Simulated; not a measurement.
Cu, first-principles data

Cu:
```cif
data_Cu
_chemical_formula_sum 'Cu1'
_space_group_name_H-M_alt 'P 1'
_space_group_IT_number 1
_cell_length_a 2.51907
_cell_length_b 2.51907
_cell_length_c 2.51907
_cell_angle_alpha 60.000
_cell_angle_beta 60.000
_cell_angle_gamma 60.000
loop_
_space_group_symop_operation_xyz
  'x, y, z'
loop_
_atom_site_label
_atom_site_type_symbol
_atom_site_fract_x
_atom_site_fract_y
_atom_site_fract_z
_atom_site_occupancy
Cu1 Cu 0.00000 0.00000 0.00000 1
```

Space group Fm-3m (No. 225), fcc (Cu type); conventional cell a = b = c = 3.5625 Å, α = β = γ = 90.00°.

Method: the unnamed program at the PBE+D3(BJ) level (PAW). Structure relaxed to zero pressure with the same functional. Other levels are named where they apply.

### Cell and energy

```yaml
volume_per_atom: 11.30 Å³
density: 9.34 g/cm³
```

### Electronic structure

```yaml
electronic_character: metallic (no gap)
Density of states at the Fermi level: 0.30 states/eV per atom (mean over ±0.08 eV)
```

Measured values beside these (the calculation is for a static lattice, so differences also hold thermal and zero-point effects unless the basis says static lattice):

```tsv
quantity	measured	PBE+D3(BJ)	basis and source
a (Å)	3.595	3.563	static lattice; 0 K; as given in Gábor I. Csonka, John P. Perdew, Adrienn Ruzsinszky et al., Physical Review B (2009), arXiv:0903.4037
```

Symmetry was held in the PBE+D3(BJ) relaxation. The run is not spin-polarised. The pairwise dispersion correction was not fitted to metals.

Potentials: the earlier of the program's two PAW sets.
